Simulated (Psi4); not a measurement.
# O3 (ozone): B3LYP/6-31G(d) (spherical functions)

What is the energy change on altering one bond length of O3 (ozone) at B3LYP/6-31G* (spherical functions)? 

The calculation is run with Psi4 1.11.

3 further runs of the same task are left out: 2 that didn't finish, 1 set aside as unsound or not needed.

**Experimental background.**

From NIST CCCBDB, for the gas: dipole moment 0.53 D.

How close the calculation comes is told below.

### 1 The structure to begin with

The species is O3 (3 atoms), meant as a singlet with charge 0. SMILES: `O=[O+][O-]`. The coordinates come from a PBE0-D4/def2-TZVP relaxation.

Bond lengths: O1–O2 1.238 Å, O2–O3 1.238 Å. Angles: O1–O2–O3 118.4°.

### 2 The energy at B3LYP/6-31G(d) (spherical functions)

Input file input.inp:

```
memory 1.6 GB

molecule system {
  0 1
  O      1.60381056    -1.01270423     0.77384285
  O     -0.43255831    -0.60017702    -0.30122234
  O     -1.17125225     1.61288125    -0.47262050
  units bohr
  symmetry c1
  no_reorient
  no_com
}

set basis 6-31G*
set puream true
set e_convergence 1e-09
set d_convergence 1e-08
set scf_type pk
set dft_radial_points 99
set dft_spherical_points 590

e, wfn = energy('b3lyp', return_wfn=True)
```

The run is started by

```bash
psi4 -i input.inp -o input.out -n 1
```

input.out:

```text
[...]
  Running in c1 symmetry.
[...]
  Nuclear repulsion =   70.641648351295615
[...]
  Multiplicity = 1
[...]
  Nalpha       = 12
  Nbeta        = 12
[...]
    Number of basis functions: 42
[...]
   @RKS iter   1:  -225.25939117494212   -6.56059e-02   1.52106e-02 DIIS/ADIIS
[...]
   @RKS iter  10:  -225.39958880213828   -4.97380e-12   4.76066e-09 DIIS
[...]
    Orbital Energies [Eh]
    ---------------------
    Doubly Occupied:
       1A    -19.446578     2A    -19.259189     3A    -19.259095
       4A     -1.390976     5A     -1.113303     6A     -0.769989
       7A     -0.612275     8A     -0.598215     9A     -0.590848
      10A     -0.361820    11A     -0.342863    12A     -0.329788
[...]
  @RKS Final Energy:  -225.39958880213828
   => Energetics <=
    Nuclear Repulsion Energy =             70.6416483512956148
    One-Electron Energy =                -449.0856282531752299
    Two-Electron Energy =                 173.7208284060538119
    DFT Exchange-Correlation Energy =     -20.6764373063124545
    Empirical Dispersion Energy =           0.0000000000000000
    VV10 Nonlocal Energy =                  0.0000000000000000
    Total Energy =                       -225.3995888021382825
[...]
 Multipole Moments:
 ------------------------------------------------------------------------------------
     Multipole            Electronic (a.u.)      Nuclear  (a.u.)        Total (a.u.)
 ------------------------------------------------------------------------------------
 L = 1.  Multiply by 2.5417464519 to convert [e a0] to [Debye]
 Dipole X            :         -0.1348129            0.0000000           -0.1348129
 Dipole Y            :         -0.1870375            0.0000000           -0.1870375
 Dipole Z            :         -0.0938786            0.0000001           -0.0938785
 Magnitude           :                                                    0.2489392
[...]
```

Wall time 9.6 s (1 thread of Intel Xeon Platinum 8259CL at 2.50GHz (Skylake/Cascade Lake), shared host); peak memory 0.4 GiB.

### 3 The distorted shape

Input file job.py:

```python
import psi4

psi4.set_memory(1600000000)
psi4.set_num_threads(1)
psi4.set_output_file('run.log', False)

m = psi4.geometry("""
0 1
O      1.317788    -1.941243     0.518342
O      0.240188    -1.722943    -0.050558
O     -0.619800     0.853500    -0.250100
symmetry c1
""")

psi4.set_options({
    'puream': True,
    'e_convergence': 1e-09,
    'd_convergence': 1e-08,
    'scf_type': 'pk',
    'dft_radial_points': 99,
    'dft_spherical_points': 590,
})

result, w = psi4.energy("b3lyp/6-31G*", molecule=m, return_wfn=True)
print('E =', round(result, 9))
for k, v in sorted(psi4.core.scalar_variables().items()):
    print(f'{k:45s} {v:18.10f}')
```

The run is started by

```bash
python job.py
```

run.log:

```text
[...]
  Running in c1 symmetry.
[...]
  Nuclear repulsion =   49.506781083823995
[...]
  Multiplicity = 1
[...]
  Nalpha       = 12
  Nbeta        = 12
[...]
    Number of basis functions: 42
[...]
   @RKS iter   1:  -223.58255583068143    9.10184e-01   3.07005e-02 ADIIS/DIIS
[...]
   @RKS iter  22:  -225.22011778558021    5.68434e-14   9.20876e-09 DIIS
[...]
    Orbital Energies [Eh]
    ---------------------
    Doubly Occupied:
       1A    -19.350923     2A    -19.340060     3A    -19.243451
       4A     -1.294716     5A     -0.901704     6A     -0.836394
       7A     -0.560081     8A     -0.538686     9A     -0.533850
      10A     -0.318288    11A     -0.317022    12A     -0.286859
[...]
  @RKS Final Energy:  -225.22011778558021
   => Energetics <=
    Nuclear Repulsion Energy =             49.5067810838239950
    One-Electron Energy =                -407.6635298219412107
    Two-Electron Energy =                 153.4497707364400299
    DFT Exchange-Correlation Energy =     -20.5131397839029930
    Empirical Dispersion Energy =           0.0000000000000000
    VV10 Nonlocal Energy =                  0.0000000000000000
    Total Energy =                       -225.2201177855802143
[...]
 Multipole Moments:
 ------------------------------------------------------------------------------------
     Multipole            Electronic (a.u.)      Nuclear  (a.u.)        Total (a.u.)
 ------------------------------------------------------------------------------------
 L = 1.  Multiply by 2.5417464519 to convert [e a0] to [Debye]
 Dipole X            :          0.2921002            0.0000000            0.2921002
 Dipole Y            :         -0.5866303            0.0000000           -0.5866303
 Dipole Z            :          0.0000000           -0.0000000            0.0000000
 Magnitude           :                                                    0.6553302
[...]
```

Standard output:

```text
E = -225.220117786
CURRENT ENERGY                                   -225.2201177856
CURRENT REFERENCE ENERGY                         -225.2201177856
DD SOLVATION ENERGY                                 0.0000000000
DFT FUNCTIONAL TOTAL ENERGY                      -225.2201177856
DFT TOTAL ENERGY                                 -225.2201177856
DFT VV10 ENERGY                                     0.0000000000
DFT XC ENERGY                                     -20.5131397839
GRID ELECTRONS ALPHA                               12.0000000406
GRID ELECTRONS BETA                                12.0000000406
GRID ELECTRONS TOTAL                               24.0000000812
NUCLEAR REPULSION ENERGY                           49.5067810838
ONE-ELECTRON ENERGY                              -407.6635298219
PCM POLARIZATION ENERGY                             0.0000000000
PE ENERGY                                           0.0000000000
SCF ITERATION ENERGY                             -225.2201177856
SCF ITERATIONS                                     22.0000000000
SCF TOTAL ENERGY                                 -225.2201177856
TWO-ELECTRON ENERGY                               153.4497707364
XC GRID RADIAL POINTS                              99.0000000000
XC GRID SPHERICAL POINTS                          590.0000000000
XC GRID TOTAL POINTS                           162824.0000000000
```

Wall time 12 s (1 thread of Intel Xeon Platinum 8259CL at 2.50GHz (Skylake/Cascade Lake), shared host); peak memory 0.38 GiB.

### 4 Summary of results

At B3LYP/6-31G* (spherical functions):

| quantity | value |
| --- | --- |
| first shape: total energy | -225.39959 Eh |
| first shape: dipole moment | 0.63 D |
| first shape: HOMO energy | -8.97 eV |
| first shape: LUMO energy | -4.73 eV |
| first shape: HOMO–LUMO gap | 4.24 eV |
| distorted shape: total energy | -225.22012 Eh |
| distorted shape: dipole moment | 1.67 D |
| distorted shape: HOMO energy | -7.81 eV |
| distorted shape: LUMO energy | -6.62 eV |
| distorted shape: HOMO–LUMO gap | 1.18 eV |
| energy change with the O2–O3 bond stretched from 1.238 to 2.724 Å | 4.884 eV |

One bond (distorted shape) is far stretched, which a spin-restricted single reference describes badly; a broken-symmetry solution may lie lower. With the O2–O3 bond stretched from 1.238 to 2.724 Å the energy rises by 4.88 eV (471 kJ/mol). The first shape isn't relaxed at this level, so the change isn't measured from a minimum. A restricted reference can't describe the breaking bond well at this length. Experiment gives 0.53 D for the dipole moment (NIST CCCBDB), so the computed value is 0.10 D (19 %) too high.
